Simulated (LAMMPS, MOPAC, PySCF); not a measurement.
**Cubic BN, bulk modulus**

Reference value: 410 GPa (measured, 0 K value with the zero-point phonon effect removed, our sources range from 388 to 410; as tabulated in Mejia-Rodriguez and Trickey (2018), arXiv:1807.09216).

```json
[
 {"level (code)": "ExTeP BN.extep (LAMMPS)", "value (GPa)": "402", "cell (Å³/atom)": "5.63", "error (%)": "-2.0"},
 {"level (code)": "Tersoff BNC.tersoff (LAMMPS)", "value (GPa)": "466", "cell (Å³/atom)": "5.33", "error (%)": "+13.7"},
 {"level (code)": "PM6 semi-empirical Hartree-Fock (MOPAC)", "value (GPa)": "549", "cell (Å³/atom)": "6.02", "error (%)": "+34"},
 {"level (code)": "PBE (PySCF)", "value (GPa)": "374 ± 10", "cell (Å³/atom)": "5.96", "error (%)": "-8.8"},
 {"level (code)": "PBE0 (PySCF)", "value (GPa)": "401 ± 10", "cell (Å³/atom)": "5.84", "error (%)": "-2.2"},
 {"level (code)": "Hartree–Fock (PySCF)", "value (GPa)": "433 ± 10", "cell (Å³/atom)": "5.81", "error (%)": "+5.6"},
 {"level (code)": "MP2 (PySCF)", "value (GPa)": "399 ± 10", "cell (Å³/atom)": "5.81", "error (%)": "-2.7"},
 {"level (code)": "CCSD (PySCF)", "value (GPa)": "400 ± 10", "cell (Å³/atom)": "5.81", "error (%)": "-2.4"},
 {"level (code)": "CCSD(T) (PySCF)", "value (GPa)": "392 ± 10", "cell (Å³/atom)": "5.85", "error (%)": "-4.4"}
]
```

Leaving aside Tersoff BNC.tersoff (doubt noted below): Once the reference is moved by up to 5.3 % (a margin picked here for doubts on the reference and the settings) and values within 1.7 % count as equal, the nearest can be ExTeP BN.extep (-2.0 %), PBE0 (-2.2 %), CCSD (-2.4 %), MP2 (-2.7 %), CCSD(T) (-4.4 %) or Hartree–Fock (+5.6 %). Of all levels but Tersoff BNC.tersoff, PM6 semi-empirical Hartree-Fock (MOPAC) (+34 %) misses by most. Within 15 %: ExTeP BN.extep, PBE, PBE0, Hartree–Fock, MP2, CCSD, CCSD(T).

A ± on a computed value is a rough bar: the spread of its extrapolation, a floor set from checks against published values, or a statistical error. Tersoff BNC.tersoff: the potential was made for BN–carbon nanostructures with sheet-like bonding, not for cubic BN. PM6 semi-empirical Hartree-Fock (MOPAC): the method was fitted mainly to molecules. PM6 semi-empirical Hartree-Fock (MOPAC): the run uses a supercell at the zone centre in place of a k mesh. Each level is taken at its own relaxed cell.

Empirical potentials (ExTeP BN.extep, Tersoff BNC.tersoff) are fitted to chosen data: where that held the value shown, agreement is built in, and what lay outside the fit can be far off.

Differences are worked out from the printed values.
